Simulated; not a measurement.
# PH− (quartet): correlated methods under varied settings at distance P1–H2 = 4.278 Å, part 2 of 2

Gaussian basis; the settings change from run to run. Earlier steps stand in the parts before.

## (4) NEVPT2(7,8)/6-31++G**

in.yaml reads:

```yaml
crystal:
  periodic: [false, false, false]
  atoms:
    - {symbol: P, position_ang: [0.000000, 0.000000, 0.000000]}
    - {symbol: H, position_ang: [0.000000, 0.000000, 4.278000]}
basis:
  gaussian: {orbitals: "6-31++G**"}
total_charge: -1
magnetization: {spin_polarized: false, initial_magnetization: 3}
correlation: {method: sc_nevpt2, electrons: outside_noble_gas, active_space: {window: {electrons: 7, orbitals: 8}, states: [{multiplicity: 4, weights: [0.5, 0.5, 0.5]}], root: 2}}
```

On the command line:

```console
$ dft run in.yaml --threads 1 --pin off --events-out ev --progress --plain --max-ram 2393MiB
```

Log:

```text
Functional definition: HF
  name "HF"
  cite "Fock, Z. Phys. 61, 126 (1930) doi:10.1007/BF01340294"
  parent pbe
  exchange = exact_x
  correlation = 0
401 factors; integrals over basis functions are off by at most 2.6e-7 eV
mean field evaluation 1: about -9279.9617 eV, gradient 1.8e1 eV
mean field evaluation 2: about -9279.9911 eV, gradient 1.8e1 eV
mean field evaluation 4: about -9282.6256 eV, gradient 1.0e1 eV
mean field evaluation 8: about -9282.6256 eV, gradient 1.0e1 eV
mean field evaluation 16: about -9283.7318 eV, gradient 7.2e-7 eV
mean field evaluation 32: about -9283.7424 eV, gradient 7.9e-3 eV
mean field evaluation 64: about -9280.6138 eV, gradient 1.6e1 eV
mean field evaluation 96: about -9283.7418 eV, gradient 2.2e-1 eV
mean field evaluation 128: about -9283.9220 eV, gradient 1.4e0 eV
mean field -9283.94593603 eV, -341.1787202646 hartree, gradient 1.9e-6 eV, S^2 3.750000; 8 other end points of the search recorded, 0 dependent functions left out
reference -9283.94593603 eV, -341.1787202646 hartree; 10, 7 occupied and 19, 22 virtual orbitals, 401 factors
state -9284.43044995 eV, -341.1965258226 hartree
state -9284.37693207 eV, -341.1945590768 hartree
state -9284.37059641 eV, -341.1943262456 hartree
state -9284.43044995 eV, -341.1965258226 hartree; corrected -9285.71928417 eV, -341.2438896068 hartree
state -9284.37693207 eV, -341.1945590768 hartree; corrected -9285.69347820 eV, -341.2429412549 hartree
state -9284.37059641 eV, -341.1943262456 hartree; corrected -9285.67662709 eV, -341.2423219877 hartree
state -9284.58360779 eV, -341.2021542694 hartree
state -9284.29702542 eV, -341.1916225618 hartree
state -9283.92555679 eV, -341.1779713413 hartree
state -9284.58360779 eV, -341.2021542694 hartree; corrected -9286.12594063 eV, -341.2588339560 hartree
state -9284.29702542 eV, -341.1916225618 hartree; corrected -9285.80344885 eV, -341.2469826015 hartree
state -9283.92555679 eV, -341.1779713413 hartree; corrected -9285.67754245 eV, -341.2423556266 hartree
state -9284.58360779 eV, -341.2021542694 hartree; corrected -9286.12594063 eV, -341.2588339560 hartree
state -9284.29702542 eV, -341.1916225618 hartree; corrected -9285.80344885 eV, -341.2469826015 hartree
state -9283.92555679 eV, -341.1779713413 hartree; corrected -9285.67754245 eV, -341.2423556266 hartree
the orbitals are reached from a further start. From the first start the search ends at -9284.39257488 eV, -341.1951339396 hartree
WARN: the results are in doubt because another end's mean lies 0.124 eV lower, and its corrected mean 0.173 eV higher
Total energy: -9285.67754245 eV, -341.2423556266 hartree
In doubt: another end's mean lies 0.124 eV lower, and its corrected mean 0.173 eV higher
```

Wall time 15 s (1 thread of Arm Neoverse V2, shared host).

From the report: 442 determinants; active occupations (of the averaged states) 1.99, 1.33, 1.31, 1.27, 1.00, 0.07, 0.02, 0.01. The program marks this result as in doubt; its last lines say why.

## (5) CISDT/def2-mTZVP

in.yaml reads:

```yaml
crystal:
  periodic: [false, false, false]
  atoms:
    - {symbol: P, position_ang: [0.000000, 0.000000, 0.000000]}
    - {symbol: H, position_ang: [0.000000, 0.000000, 4.278000]}
basis:
  gaussian: {orbitals: def2-mTZVP}
total_charge: -1
magnetization: {spin_polarized: false, initial_magnetization: 3}
correlation: {active_space: {ras: {orbitals: [2, 3, 15], electrons: 7, max_holes: 3, max_particles: 3}, fixed_orbitals: true}}
```

Same command.

Log:

```text
Functional definition: HF
  name "HF"
  cite "Fock, Z. Phys. 61, 126 (1930) doi:10.1007/BF01340294"
  parent pbe
  exchange = exact_x
  correlation = 0
211 factors; integrals over basis functions are off by at most 2.6e-4 eV
mean field evaluation 1: about -9281.6011 eV, gradient 1.6e1 eV
mean field evaluation 2: about -9281.6085 eV, gradient 1.6e1 eV
mean field evaluation 4: about -9283.1302 eV, gradient 9.7e0 eV
mean field evaluation 8: about -9283.1301 eV, gradient 9.7e0 eV
mean field evaluation 16: about -9283.9831 eV, gradient 5.5e-5 eV
mean field evaluation 32: about -9284.0148 eV, gradient 2.9e-3 eV
mean field evaluation 64: about -9283.9924 eV, gradient 1.3e0 eV
mean field evaluation 96: about -9283.9831 eV, gradient 2.2e-6 eV
mean field -9284.01477972 eV, -341.1812502233 hartree, gradient 7.7e-7 eV, S^2 3.750000; 9 other end points of the search recorded, 0 dependent functions left out
reference -9284.01477972 eV, -341.1812502233 hartree; 10, 7 occupied and 15, 18 virtual orbitals, 211 factors
state -9286.65140985 eV, -341.2781445936 hartree
Total energy: -9286.65140985 eV, -341.2781445936 hartree
```

Run time: 2 s. Hardware: 1 thread of Arm Neoverse V2, shared host.

From the report: 35,767 determinants.

## (6) CISDT/6-31++G**

in.yaml reads:

```yaml
crystal:
  periodic: [false, false, false]
  atoms:
    - {symbol: P, position_ang: [0.000000, 0.000000, 0.000000]}
    - {symbol: H, position_ang: [0.000000, 0.000000, 4.278000]}
basis:
  gaussian: {orbitals: "6-31++G**", point_charges: [{charge: -1.00, position_ang: [3.970, 0.826, -0.259]}]}
total_charge: -1
magnetization: {spin_polarized: false, initial_magnetization: 3}
correlation: {active_space: {ras: {orbitals: [2, 3, 19], electrons: 7, max_holes: 3, max_particles: 3}, fixed_orbitals: true}}
output: {forces: true}
```

The command is unchanged.

Log:

```text
Functional definition: HF
  name "HF"
  cite "Fock, Z. Phys. 61, 126 (1930) doi:10.1007/BF01340294"
  parent pbe
  exchange = exact_x
  correlation = 0
250 factors; integrals over basis functions are off by at most 8.2e-4 eV
mean field evaluation 1: about -9277.3412 eV, gradient 1.8e1 eV
mean field evaluation 2: about -9277.3768 eV, gradient 1.8e1 eV
mean field evaluation 4: about -9280.8669 eV, gradient 8.2e0 eV
mean field evaluation 8: about -9281.6044 eV, gradient 6.2e-1 eV
mean field evaluation 16: about -9281.6518 eV, gradient 5.1e-7 eV
mean field evaluation 32: about -9280.4618 eV, gradient 3.4e-1 eV
mean field evaluation 64: about -9280.4467 eV, gradient 9.7e-2 eV
mean field -9281.65179131 eV, -341.0944120010 hartree, gradient 2.4e-6 eV, S^2 3.750000; 6 other end points of the search recorded, 0 dependent functions left out
reference -9281.65179131 eV, -341.0944120010 hartree; 10, 7 occupied and 19, 22 virtual orbitals, 250 factors
state -9284.33106236 eV, -341.1928733962 hartree
the calculation of the forces begins
Total energy: -9284.33106236 eV, -341.1928733962 hartree
Atom 0 at     0.000000     0.000000     0.000000 Å, force     0.024157     0.005026     0.031778 eV/Å
Atom 1 at     0.000000     0.000000     4.278000 Å, force    -0.222717    -0.046339     0.221172 eV/Å
Dipole moment:     0.144926     0.030153    -3.923583 e Å
```

Wall time 6 s (1 thread of Arm Neoverse V2, shared host).

From the report: 283,965 determinants.

## (7) All runs side by side

 † marks a result that the program doubts.

```
                                                 level         correlated  functions  energy (eV)  time
                             BCCD(T) on ROHF/def2-SVPD                all         32   -9284.0935   7 s
        CCSDT(Q)/B on ROHF/def2-mTZVP (relativity set)  outside noble gas         25   -9306.5793  16 s
NEVPT2(7,8)/6-31++G** (excited root 2 of an average) †  outside noble gas         29   -9285.6775  15 s
                                      CISDT/def2-mTZVP            valence         25   -9286.6514   2 s
               CISDT/6-31++G** (beside a point charge)  outside noble gas         29   -9284.3311   6 s
```

## (8) Results

What follows sums up all 2 parts.

| quantity | value |
| --- | --- |
| runs | 5 |
| quickest | CISDT/def2-mTZVP, 2 s |
| slowest | CCSDT(Q)/B on ROHF/def2-mTZVP (relativity set), 16 s |

Total energies in different bases, with other cores or another treatment of relativity can't be set against each other. CCSDT(Q)/B on ROHF/def2-mTZVP (relativity set) took 8 times as long as CISDT/def2-mTZVP; the jobs differ in more than the method.
